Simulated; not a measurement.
# NH3 (triplet): SPW92, PBE, r2SCAN, PBE0 over a scan of the distance H1–H2 along a hydrogen transfer, 6-31G

Aim: run NH3 (triplet) with these functionals over a scan of the distance H1–H2 along a hydrogen transfer, and hold them against the top wave-function level at the same points.

Method: 6-31G, all electrons in the functionals; program: unnamed code, Gaussian basis.

To be run: SPW92, PBE, r2SCAN, PBE0, at 0.693 Å; 0.745 Å; 0.820 Å; 0.895 Å; 0.970 Å; 1.046 Å; 1.121 Å; 1.196 Å; 1.271 Å.

6 further runs of the same task are left out: 6 that didn't finish.

## Step 1: The geometry

The geometry derives from fragments relaxed apart (PBE0/def2-TZVP) and kept rigid, so it is no stationary point. A hydrogen atom is moved between rigid fragments.

4 atoms, charge 0, spin multiplicity 3.

Atoms are counted from 1 here; the program's logs count them from 0.

Bond lengths: H1–H2 0.745 Å, N3–H4 1.040 Å.

No dispersion term is added.

The geometry shown and the zero of energy belong to the point 0.745 Å. The yardstick, FCI, and other wave-function levels (R restricted, U unrestricted, valence and pair active spaces) come from earlier runs.

## Step 2: SPW92, 0.693 Å

Contents of in.yaml:

```yaml
crystal:
  periodic: [false, false, false]
  atoms:
    - {symbol: H, position_ang: [-2.094390, 0.059434, 0.000000]}
    - {symbol: H, position_ang: [-1.401390, 0.059434, 0.000000]}
    - {symbol: N, position_ang: [0.216610, 0.059434, 0.000000]}
    - {symbol: H, position_ang: [0.485692, -0.944792, 0.000000]}
basis:
  gaussian: {orbitals: 6-31G}
magnetization: {spin_polarized: true, initial_magnetization: 2}
hamiltonian: {xc: {name: SPW92}}
```

Command:

```sh
$ dft run in.yaml --threads 1 --pin off --events-out ev --progress --plain --max-ram 2393MiB
```

What it wrote, cut to the lines that bear on the results:

```text
Functional definition: SPW92
  name "SPW92"
  cite "Dirac, Proc. Camb. Phil. Soc. 26, 376 (1930) doi:10.1017/S0305004100016108"
  cite "Slater, Phys. Rev. 81, 385 (1951) doi:10.1103/PhysRev.81.385"
  cite "Perdew & Wang, Phys. Rev. B 45, 13244 (1992) doi:10.1103/PhysRevB.45.13244"
[...]
228 factors; integrals over basis functions are off by at most 1.3e-3 eV
[...]
mean field -1519.71142120 eV, -55.8483646319 hartree, gradient 4.3e-5 eV, S^2 2.004701; 0 other end points of the search recorded, 0 dependent functions left out
reference -1519.71143524 eV, -55.8483651477 hartree; 6, 4 occupied and 9, 11 virtual orbitals, 228 factors
Total energy: -1519.71143524 eV, -55.8483651477 hartree
```

Wall time 0.24 s (1 thread of Intel Xeon Platinum 8259CL at 2.50GHz, shared host).

From the report: ⟨S²⟩ of the determinant 2.005 (pure triplet: 2.00).

## Step 3: SPW92, 0.745 Å

Contents of in.yaml:

```yaml
crystal:
  periodic: [false, false, false]
  atoms:
    - {symbol: H, position_ang: [-2.097468, 0.059434, 0.000000]}
    - {symbol: H, position_ang: [-1.352468, 0.059434, 0.000000]}
    - {symbol: N, position_ang: [0.213532, 0.059434, 0.000000]}
    - {symbol: H, position_ang: [0.482614, -0.944792, 0.000000]}
basis:
  gaussian: {orbitals: 6-31G}
magnetization: {spin_polarized: true, initial_magnetization: 2}
hamiltonian: {xc: {name: SPW92}}
```

Same command.

What it wrote, cut to the lines that bear on the results:

```text
Functional definition: SPW92
  name "SPW92"
  cite "Dirac, Proc. Camb. Phil. Soc. 26, 376 (1930) doi:10.1017/S0305004100016108"
  cite "Slater, Phys. Rev. 81, 385 (1951) doi:10.1103/PhysRev.81.385"
  cite "Perdew & Wang, Phys. Rev. B 45, 13244 (1992) doi:10.1103/PhysRevB.45.13244"
[...]
228 factors; integrals over basis functions are off by at most 1.2e-3 eV
[...]
mean field -1519.84537740 eV, -55.8532874313 hartree, gradient 8.1e-6 eV, S^2 2.004850; 0 other end points of the search recorded, 0 dependent functions left out
reference -1519.84539165 eV, -55.8532879549 hartree; 6, 4 occupied and 9, 11 virtual orbitals, 228 factors
Total energy: -1519.84539165 eV, -55.8532879549 hartree
```

Wall time 0.36 s (1 thread of Intel Xeon Platinum 8259CL at 2.50GHz, shared host).

From the report: ⟨S²⟩ of the determinant 2.005 (pure triplet: 2.00).

## Step 4: SPW92, 0.820 Å

Contents of in.yaml:

```yaml
crystal:
  periodic: [false, false, false]
  atoms:
    - {symbol: H, position_ang: [-2.101907, 0.059434, 0.000000]}
    - {symbol: H, position_ang: [-1.281907, 0.059434, 0.000000]}
    - {symbol: N, position_ang: [0.209093, 0.059434, 0.000000]}
    - {symbol: H, position_ang: [0.478175, -0.944792, 0.000000]}
basis:
  gaussian: {orbitals: 6-31G}
magnetization: {spin_polarized: true, initial_magnetization: 2}
hamiltonian: {xc: {name: SPW92}}
```

The command is unchanged.

What it wrote, cut to the lines that bear on the results:

```text
Functional definition: SPW92
  name "SPW92"
  cite "Dirac, Proc. Camb. Phil. Soc. 26, 376 (1930) doi:10.1017/S0305004100016108"
  cite "Slater, Phys. Rev. 81, 385 (1951) doi:10.1103/PhysRev.81.385"
  cite "Perdew & Wang, Phys. Rev. B 45, 13244 (1992) doi:10.1103/PhysRevB.45.13244"
[...]
228 factors; integrals over basis functions are off by at most 1.0e-3 eV
[...]
mean field -1519.90024909 eV, -55.8553039287 hartree, gradient 4.1e-6 eV, S^2 2.005205; 0 other end points of the search recorded, 0 dependent functions left out
reference -1519.90026369 eV, -55.8553044653 hartree; 6, 4 occupied and 9, 11 virtual orbitals, 228 factors
Total energy: -1519.90026369 eV, -55.8553044653 hartree
```

Run time: 0.27 s. Hardware: 1 thread of Intel Xeon Platinum 8259CL at 2.50GHz, shared host.

From the report: ⟨S²⟩ of the determinant 2.005 (pure triplet: 2.00).

From 0.745 Å: -0.055 eV.

## Step 5: SPW92, 0.895 Å

Contents of in.yaml:

```yaml
crystal:
  periodic: [false, false, false]
  atoms:
    - {symbol: H, position_ang: [-2.106345, 0.059434, 0.000000]}
    - {symbol: H, position_ang: [-1.211345, 0.059434, 0.000000]}
    - {symbol: N, position_ang: [0.204655, 0.059434, 0.000000]}
    - {symbol: H, position_ang: [0.473736, -0.944792, 0.000000]}
basis:
  gaussian: {orbitals: 6-31G}
magnetization: {spin_polarized: true, initial_magnetization: 2}
hamiltonian: {xc: {name: SPW92}}
```

Launched as before.

What it wrote, cut to the lines that bear on the results:

```text
Functional definition: SPW92
  name "SPW92"
  cite "Dirac, Proc. Camb. Phil. Soc. 26, 376 (1930) doi:10.1017/S0305004100016108"
  cite "Slater, Phys. Rev. 81, 385 (1951) doi:10.1103/PhysRev.81.385"
  cite "Perdew & Wang, Phys. Rev. B 45, 13244 (1992) doi:10.1103/PhysRevB.45.13244"
[...]
228 factors; integrals over basis functions are off by at most 8.3e-4 eV
[...]
mean field -1519.87307299 eV, -55.8543052255 hartree, gradient 3.2e-6 eV, S^2 2.005704; 0 other end points of the search recorded, 0 dependent functions left out
reference -1519.87308799 eV, -55.8543057766 hartree; 6, 4 occupied and 9, 11 virtual orbitals, 228 factors
Total energy: -1519.87308799 eV, -55.8543057766 hartree
```

It took 0.27 s on 1 thread of Intel Xeon Platinum 8259CL at 2.50GHz, shared host.

From the report: ⟨S²⟩ of the determinant 2.006 (pure triplet: 2.00).

From 0.745 Å: -0.028 eV.

## Step 6: SPW92, 0.970 Å

Contents of in.yaml:

```yaml
crystal:
  periodic: [false, false, false]
  atoms:
    - {symbol: H, position_ang: [-2.110784, 0.059434, 0.000000]}
    - {symbol: H, position_ang: [-1.140784, 0.059434, 0.000000]}
    - {symbol: N, position_ang: [0.200216, 0.059434, 0.000000]}
    - {symbol: H, position_ang: [0.469298, -0.944792, 0.000000]}
basis:
  gaussian: {orbitals: 6-31G}
magnetization: {spin_polarized: true, initial_magnetization: 2}
hamiltonian: {xc: {name: SPW92}}
```

The command is unchanged.

What it wrote, cut to the lines that bear on the results:

```text
Functional definition: SPW92
  name "SPW92"
  cite "Dirac, Proc. Camb. Phil. Soc. 26, 376 (1930) doi:10.1017/S0305004100016108"
  cite "Slater, Phys. Rev. 81, 385 (1951) doi:10.1103/PhysRev.81.385"
  cite "Perdew & Wang, Phys. Rev. B 45, 13244 (1992) doi:10.1103/PhysRevB.45.13244"
[...]
228 factors; integrals over basis functions are off by at most 7.0e-4 eV
[...]
mean field -1519.82512758 eV, -55.8525432642 hartree, gradient 2.1e-5 eV, S^2 2.006173; 0 other end points of the search recorded, 0 dependent functions left out
reference -1519.82514297 eV, -55.8525438298 hartree; 6, 4 occupied and 9, 11 virtual orbitals, 228 factors
Total energy: -1519.82514297 eV, -55.8525438298 hartree
```

It took 0.24 s on 1 thread of Intel Xeon Platinum 8259CL at 2.50GHz, shared host.

From the report: ⟨S²⟩ of the determinant 2.006 (pure triplet: 2.00).

From 0.745 Å: +0.020 eV.

## Step 7: SPW92, 1.046 Å

Contents of in.yaml:

```yaml
crystal:
  periodic: [false, false, false]
  atoms:
    - {symbol: H, position_ang: [-2.115282, 0.059434, 0.000000]}
    - {symbol: H, position_ang: [-1.069282, 0.059434, 0.000000]}
    - {symbol: N, position_ang: [0.195718, 0.059434, 0.000000]}
    - {symbol: H, position_ang: [0.464799, -0.944792, 0.000000]}
basis:
  gaussian: {orbitals: 6-31G}
magnetization: {spin_polarized: true, initial_magnetization: 2}
hamiltonian: {xc: {name: SPW92}}
```

Same command.

What it wrote, cut to the lines that bear on the results:

```text
Functional definition: SPW92
  name "SPW92"
  cite "Dirac, Proc. Camb. Phil. Soc. 26, 376 (1930) doi:10.1017/S0305004100016108"
  cite "Slater, Phys. Rev. 81, 385 (1951) doi:10.1103/PhysRev.81.385"
  cite "Perdew & Wang, Phys. Rev. B 45, 13244 (1992) doi:10.1103/PhysRevB.45.13244"
[...]
228 factors; integrals over basis functions are off by at most 6.1e-4 eV
[...]
mean field -1519.78943255 eV, -55.8512314961 hartree, gradient 2.5e-5 eV, S^2 2.006302; 0 other end points of the search recorded, 0 dependent functions left out
reference -1519.78944829 eV, -55.8512320743 hartree; 6, 4 occupied and 9, 11 virtual orbitals, 228 factors
Total energy: -1519.78944829 eV, -55.8512320743 hartree
```

Wall time 0.27 s (1 thread of Intel Xeon Platinum 8259CL at 2.50GHz, shared host).

From the report: ⟨S²⟩ of the determinant 2.006 (pure triplet: 2.00).

From 0.745 Å: +0.056 eV.

## Step 8: SPW92, 1.121 Å

Contents of in.yaml:

```yaml
crystal:
  periodic: [false, false, false]
  atoms:
    - {symbol: H, position_ang: [-2.119721, 0.059434, 0.000000]}
    - {symbol: H, position_ang: [-0.998721, 0.059434, 0.000000]}
    - {symbol: N, position_ang: [0.191279, 0.059434, 0.000000]}
    - {symbol: H, position_ang: [0.460361, -0.944792, 0.000000]}
basis:
  gaussian: {orbitals: 6-31G}
magnetization: {spin_polarized: true, initial_magnetization: 2}
hamiltonian: {xc: {name: SPW92}}
```

The command is unchanged.

What it wrote, cut to the lines that bear on the results:

```text
Functional definition: SPW92
  name "SPW92"
  cite "Dirac, Proc. Camb. Phil. Soc. 26, 376 (1930) doi:10.1017/S0305004100016108"
  cite "Slater, Phys. Rev. 81, 385 (1951) doi:10.1103/PhysRev.81.385"
  cite "Perdew & Wang, Phys. Rev. B 45, 13244 (1992) doi:10.1103/PhysRevB.45.13244"
[...]
228 factors; integrals over basis functions are off by at most 5.4e-4 eV
[...]
mean field -1519.77091446 eV, -55.8505509685 hartree, gradient 3.4e-5 eV, S^2 2.005889; 0 other end points of the search recorded, 0 dependent functions left out
reference -1519.77093044 eV, -55.8505515561 hartree; 6, 4 occupied and 9, 11 virtual orbitals, 228 factors
Total energy: -1519.77093044 eV, -55.8505515561 hartree
```

It took 0.24 s on 1 thread of Intel Xeon Platinum 8259CL at 2.50GHz, shared host.

From the report: ⟨S²⟩ of the determinant 2.006 (pure triplet: 2.00).

From 0.745 Å: +0.074 eV.

## Step 9: SPW92, 1.196 Å

Contents of in.yaml:

```yaml
crystal:
  periodic: [false, false, false]
  atoms:
    - {symbol: H, position_ang: [-2.124160, 0.059434, 0.000000]}
    - {symbol: H, position_ang: [-0.928160, 0.059434, 0.000000]}
    - {symbol: N, position_ang: [0.186840, 0.059434, 0.000000]}
    - {symbol: H, position_ang: [0.455922, -0.944792, 0.000000]}
basis:
  gaussian: {orbitals: 6-31G}
magnetization: {spin_polarized: true, initial_magnetization: 2}
hamiltonian: {xc: {name: SPW92}}
```

Same command.

What it wrote, cut to the lines that bear on the results:

```text
Functional definition: SPW92
  name "SPW92"
  cite "Dirac, Proc. Camb. Phil. Soc. 26, 376 (1930) doi:10.1017/S0305004100016108"
  cite "Slater, Phys. Rev. 81, 385 (1951) doi:10.1103/PhysRev.81.385"
  cite "Perdew & Wang, Phys. Rev. B 45, 13244 (1992) doi:10.1103/PhysRevB.45.13244"
[...]
228 factors; integrals over basis functions are off by at most 4.5e-4 eV
[...]
mean field -1519.74105398 eV, -55.8494536164 hartree, gradient 3.7e-5 eV, S^2 2.005060; 0 other end points of the search recorded, 0 dependent functions left out
reference -1519.74107016 eV, -55.8494542107 hartree; 6, 4 occupied and 9, 11 virtual orbitals, 228 factors
Total energy: -1519.74107016 eV, -55.8494542107 hartree
```

It took 0.24 s on 1 thread of Intel Xeon Platinum 8259CL at 2.50GHz, shared host.

From the report: ⟨S²⟩ of the determinant 2.005 (pure triplet: 2.00).

From 0.745 Å: +0.104 eV.

## Step 10: SPW92, 1.271 Å

Contents of in.yaml:

```yaml
crystal:
  periodic: [false, false, false]
  atoms:
    - {symbol: H, position_ang: [-2.128599, 0.059434, 0.000000]}
    - {symbol: H, position_ang: [-0.857599, 0.059434, 0.000000]}
    - {symbol: N, position_ang: [0.182401, 0.059434, 0.000000]}
    - {symbol: H, position_ang: [0.451483, -0.944792, 0.000000]}
basis:
  gaussian: {orbitals: 6-31G}
magnetization: {spin_polarized: true, initial_magnetization: 2}
hamiltonian: {xc: {name: SPW92}}
```

Launched as before.

What it wrote, cut to the lines that bear on the results:

```text
Functional definition: SPW92
  name "SPW92"
  cite "Dirac, Proc. Camb. Phil. Soc. 26, 376 (1930) doi:10.1017/S0305004100016108"
  cite "Slater, Phys. Rev. 81, 385 (1951) doi:10.1103/PhysRev.81.385"
  cite "Perdew & Wang, Phys. Rev. B 45, 13244 (1992) doi:10.1103/PhysRevB.45.13244"
[...]
228 factors; integrals over basis functions are off by at most 3.5e-4 eV
[...]
mean field -1519.63845247 eV, -55.8456830804 hartree, gradient 2.3e-5 eV, S^2 2.004121; 0 other end points of the search recorded, 0 dependent functions left out
reference -1519.63846879 eV, -55.8456836801 hartree; 6, 4 occupied and 9, 11 virtual orbitals, 228 factors
Total energy: -1519.63846879 eV, -55.8456836801 hartree
```

Wall time 0.3 s (1 thread of Intel Xeon Platinum 8259CL at 2.50GHz, shared host).

From the report: ⟨S²⟩ of the determinant 2.004 (pure triplet: 2.00).

From 0.745 Å: +0.207 eV.

## Step 11: PBE, 0.693 Å

Contents of in.yaml:

```yaml
crystal:
  periodic: [false, false, false]
  atoms:
    - {symbol: H, position_ang: [-2.094390, 0.059434, 0.000000]}
    - {symbol: H, position_ang: [-1.401390, 0.059434, 0.000000]}
    - {symbol: N, position_ang: [0.216610, 0.059434, 0.000000]}
    - {symbol: H, position_ang: [0.485692, -0.944792, 0.000000]}
basis:
  gaussian: {orbitals: 6-31G}
magnetization: {spin_polarized: true, initial_magnetization: 2}
hamiltonian: {xc: {name: PBE}}
output: {orbitals: {seedname: orbitals}}
```

Launched as before.

What it wrote, cut to the lines that bear on the results:

```text
Functional definition: PBE
  name "PBE"
  cite "Perdew, Burke & Ernzerhof, Phys. Rev. Lett. 77, 3865 (1996) doi:10.1103/PhysRevLett.77.3865"
  parent pbe
[...]
228 factors; integrals over basis functions are off by at most 1.3e-3 eV
[...]
mean field -1531.58550683 eV, -56.2847292300 hartree, gradient 3.9e-5 eV, S^2 2.004152; 0 other end points of the search recorded, 0 dependent functions left out
reference -1531.58552189 eV, -56.2847297834 hartree; 6, 4 occupied and 9, 11 virtual orbitals, 228 factors
Total energy: -1531.58552189 eV, -56.2847297834 hartree
```

Wall time 0.42 s (1 thread of Intel Xeon Platinum 8259CL at 2.50GHz, shared host).

From the report: ⟨S²⟩ of the determinant 2.004 (pure triplet: 2.00).

## Step 12: PBE, 0.745 Å

Contents of in.yaml:

```yaml
crystal:
  periodic: [false, false, false]
  atoms:
    - {symbol: H, position_ang: [-2.097468, 0.059434, 0.000000]}
    - {symbol: H, position_ang: [-1.352468, 0.059434, 0.000000]}
    - {symbol: N, position_ang: [0.213532, 0.059434, 0.000000]}
    - {symbol: H, position_ang: [0.482614, -0.944792, 0.000000]}
basis:
  gaussian: {orbitals: 6-31G}
magnetization: {spin_polarized: true, initial_magnetization: 2}
hamiltonian: {xc: {name: PBE}}
output: {orbitals: {seedname: orbitals}}
```

Launched as before.

What it wrote, cut to the lines that bear on the results:

```text
Functional definition: PBE
  name "PBE"
  cite "Perdew, Burke & Ernzerhof, Phys. Rev. Lett. 77, 3865 (1996) doi:10.1103/PhysRevLett.77.3865"
  parent pbe
[...]
228 factors; integrals over basis functions are off by at most 1.2e-3 eV
[...]
mean field -1531.67244131 eV, -56.2879240132 hartree, gradient 1.4e-5 eV, S^2 2.004587; 0 other end points of the search recorded, 0 dependent functions left out
reference -1531.67245664 eV, -56.2879245766 hartree; 6, 4 occupied and 9, 11 virtual orbitals, 228 factors
Total energy: -1531.67245664 eV, -56.2879245766 hartree
```

Run time: 0.42 s. Hardware: 1 thread of Intel Xeon Platinum 8259CL at 2.50GHz, shared host.

From the report: ⟨S²⟩ of the determinant 2.005 (pure triplet: 2.00).

## Step 13: PBE, 0.820 Å

Contents of in.yaml:

```yaml
crystal:
  periodic: [false, false, false]
  atoms:
    - {symbol: H, position_ang: [-2.101907, 0.059434, 0.000000]}
    - {symbol: H, position_ang: [-1.281907, 0.059434, 0.000000]}
    - {symbol: N, position_ang: [0.209093, 0.059434, 0.000000]}
    - {symbol: H, position_ang: [0.478175, -0.944792, 0.000000]}
basis:
  gaussian: {orbitals: 6-31G}
magnetization: {spin_polarized: true, initial_magnetization: 2}
hamiltonian: {xc: {name: PBE}}
output: {orbitals: {seedname: orbitals}}
```

Launched as before.

What it wrote, cut to the lines that bear on the results:

```text
Functional definition: PBE
  name "PBE"
  cite "Perdew, Burke & Ernzerhof, Phys. Rev. Lett. 77, 3865 (1996) doi:10.1103/PhysRevLett.77.3865"
  parent pbe
[...]
228 factors; integrals over basis functions are off by at most 1.0e-3 eV
[...]
mean field -1531.66606382 eV, -56.2876896449 hartree, gradient 2.2e-5 eV, S^2 2.005555; 0 other end points of the search recorded, 0 dependent functions left out
reference -1531.66607963 eV, -56.2876902258 hartree; 6, 4 occupied and 9, 11 virtual orbitals, 228 factors
Total energy: -1531.66607963 eV, -56.2876902258 hartree
```

Wall time 0.39 s (1 thread of Intel Xeon Platinum 8259CL at 2.50GHz, shared host).

From the report: ⟨S²⟩ of the determinant 2.006 (pure triplet: 2.00).

From 0.745 Å: +0.006 eV.

## Step 14: PBE, 0.895 Å

Contents of in.yaml:

```yaml
crystal:
  periodic: [false, false, false]
  atoms:
    - {symbol: H, position_ang: [-2.106345, 0.059434, 0.000000]}
    - {symbol: H, position_ang: [-1.211345, 0.059434, 0.000000]}
    - {symbol: N, position_ang: [0.204655, 0.059434, 0.000000]}
    - {symbol: H, position_ang: [0.473736, -0.944792, 0.000000]}
basis:
  gaussian: {orbitals: 6-31G}
magnetization: {spin_polarized: true, initial_magnetization: 2}
hamiltonian: {xc: {name: PBE}}
output: {orbitals: {seedname: orbitals}}
```

Launched as before.

What it wrote, cut to the lines that bear on the results:

```text
Functional definition: PBE
  name "PBE"
  cite "Perdew, Burke & Ernzerhof, Phys. Rev. Lett. 77, 3865 (1996) doi:10.1103/PhysRevLett.77.3865"
  parent pbe
[...]
228 factors; integrals over basis functions are off by at most 8.3e-4 eV
[...]
mean field -1531.58797637 eV, -56.2848199841 hartree, gradient 2.6e-5 eV, S^2 2.006870; 0 other end points of the search recorded, 0 dependent functions left out
reference -1531.58799276 eV, -56.2848205864 hartree; 6, 4 occupied and 9, 11 virtual orbitals, 228 factors
Total energy: -1531.58799276 eV, -56.2848205864 hartree
```

Wall time 0.39 s (1 thread of Intel Xeon Platinum 8259CL at 2.50GHz, shared host).

From the report: ⟨S²⟩ of the determinant 2.007 (pure triplet: 2.00).

From 0.745 Å: +0.084 eV.

## Step 15: PBE, 0.970 Å

Contents of in.yaml:

```yaml
crystal:
  periodic: [false, false, false]
  atoms:
    - {symbol: H, position_ang: [-2.110784, 0.059434, 0.000000]}
    - {symbol: H, position_ang: [-1.140784, 0.059434, 0.000000]}
    - {symbol: N, position_ang: [0.200216, 0.059434, 0.000000]}
    - {symbol: H, position_ang: [0.469298, -0.944792, 0.000000]}
basis:
  gaussian: {orbitals: 6-31G}
magnetization: {spin_polarized: true, initial_magnetization: 2}
hamiltonian: {xc: {name: PBE}}
output: {orbitals: {seedname: orbitals}}
```

The command is unchanged.

What it wrote, cut to the lines that bear on the results:

```text
Functional definition: PBE
  name "PBE"
  cite "Perdew, Burke & Ernzerhof, Phys. Rev. Lett. 77, 3865 (1996) doi:10.1103/PhysRevLett.77.3865"
  parent pbe
[...]
228 factors; integrals over basis functions are off by at most 7.0e-4 eV
[...]
mean field -1531.50273691 eV, -56.2816874914 hartree, gradient 3.2e-5 eV, S^2 2.008127; 0 other end points of the search recorded, 0 dependent functions left out
reference -1531.50275394 eV, -56.2816881175 hartree; 6, 4 occupied and 9, 11 virtual orbitals, 228 factors
Total energy: -1531.50275394 eV, -56.2816881175 hartree
```

It took 0.45 s on 1 thread of Intel Xeon Platinum 8259CL at 2.50GHz, shared host.

From the report: ⟨S²⟩ of the determinant 2.008 (pure triplet: 2.00).

From 0.745 Å: +0.170 eV.

## Step 16: PBE, 1.046 Å

Contents of in.yaml:

```yaml
crystal:
  periodic: [false, false, false]
  atoms:
    - {symbol: H, position_ang: [-2.115282, 0.059434, 0.000000]}
    - {symbol: H, position_ang: [-1.069282, 0.059434, 0.000000]}
    - {symbol: N, position_ang: [0.195718, 0.059434, 0.000000]}
    - {symbol: H, position_ang: [0.464799, -0.944792, 0.000000]}
basis:
  gaussian: {orbitals: 6-31G}
magnetization: {spin_polarized: true, initial_magnetization: 2}
hamiltonian: {xc: {name: PBE}}
output: {orbitals: {seedname: orbitals}}
```

Same command.

What it wrote, cut to the lines that bear on the results:

```text
Functional definition: PBE
  name "PBE"
  cite "Perdew, Burke & Ernzerhof, Phys. Rev. Lett. 77, 3865 (1996) doi:10.1103/PhysRevLett.77.3865"
  parent pbe
[...]
228 factors; integrals over basis functions are off by at most 6.1e-4 eV
[...]
mean field -1531.44577371 eV, -56.2795941324 hartree, gradient 6.1e-5 eV, S^2 2.008641; 0 other end points of the search recorded, 0 dependent functions left out
reference -1531.44579137 eV, -56.2795947818 hartree; 6, 4 occupied and 9, 11 virtual orbitals, 228 factors
Total energy: -1531.44579137 eV, -56.2795947818 hartree
```

Wall time 0.39 s (1 thread of Intel Xeon Platinum 8259CL at 2.50GHz, shared host).

From the report: ⟨S²⟩ of the determinant 2.009 (pure triplet: 2.00).

From 0.745 Å: +0.227 eV.

[end of part 1 of 3]
